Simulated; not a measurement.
**TiB: computed property card**

TiB:
```xyz
8
Lattice="6.1047 0.0000 0.0000 0.0000 3.0469 0.0000 0.0000 0.0000 4.5553" Properties=species:S:1:pos:R:3 pbc="T T T"
Ti     4.1362     0.7617     1.7200
Ti     1.9684     2.2852     2.8353
Ti     5.0208     2.2852     3.9977
Ti     1.0839     0.7617     0.5577
B      3.2362     0.7617     4.1013
B      2.8684     2.2852     0.4541
B      5.9208     2.2852     1.8236
B      0.1839     0.7617     2.7317
```

Space group Pnma (No. 62); conventional cell a = 6.1047 Å, b = 3.0469 Å, c = 4.5553 Å, α = 90.00°, β = 90.00°, γ = 90.00°.

Method: plane-wave PAW r²SCAN. Geometry: relaxed at this level of theory. Other levels are named where they apply.

**Cell and energy**

```json
{
 "volume_per_atom": "10.59 Å³",
 "density": "4.60 g/cm³",
 "Formation energy from the elements (no fitted shifts)": "-0.89 eV/atom"
}
```

**Electronic structure**

```json
{
  "electronic_character": "metallic (no gap)",
  "Density of states at the Fermi level": "0.46 states/eV per atom (mean over ±0.08 eV)"
}
```

**Mechanics**

```json
{
  "Bulk modulus (Birch–Murnaghan fit)": "214 GPa",
  "Pressure derivative B′": "4.1",
  "Elastic constants (relaxed ions, GPa)": "C11 = 439, C22 = 545, C33 = 437, C12 = 87.8, C13 = 112, C23 = 59.4, C44 = 207, C55 = 189, C66 = 233",
  "mechanical_stability": "stable (all eigenvalues of C positive)",
  "hill_bulk_and_shear_moduli": "215 and 201 GPa",
  "Young's modulus": "461 GPa",
  "Poisson's ratio": "0.14",
  "debye_temperature_from_the_elastic_constants": "985 K"
}
```

**Phonons**

```json
{
  "highest_zone_centre_frequency": "772 cm^-1",
  "zone_centre_stability": "no imaginary mode at Γ"
}
```

**Charges**

```json
{
 "bader_charges": "Ti +1.35, B -1.35 e"
}
```

Measured values beside these (the calculation is for a static lattice, so differences also hold thermal and zero-point effects unless the basis says static lattice):

```tsv
quantity	measured	r²SCAN	basis and source
ΔH_f (eV/atom)	-0.83	-0.89	room temperature; 298 K; as given in Amanda Wang, Ryan Kingsbury, Matthew McDermott et al., Scientific Reports (2021), doi:10.1038/s41598-021-94550-5
```

The first step of the workflow began from a Materials Project structure, measured or hypothetical; the Crystallography Open Database files this formula in space group No. 62, but the cells were not matched. Whether it is the stable phase at ambient conditions was not checked. The r²SCAN relaxation kept the symmetry of its start. No spin polarisation was allowed. As this level gives no gap, shear constants depend on the k-mesh and smearing (Fermi–Dirac, 0.1 eV here). As this level gives no gap, phonon frequencies hold no LO–TO term and depend on the k-mesh and smearing (Fermi–Dirac, 0.1 eV here). The references are the lowest solids computed at this level, not always the standard phases.

Potentials: the later of the program's two PAW sets.
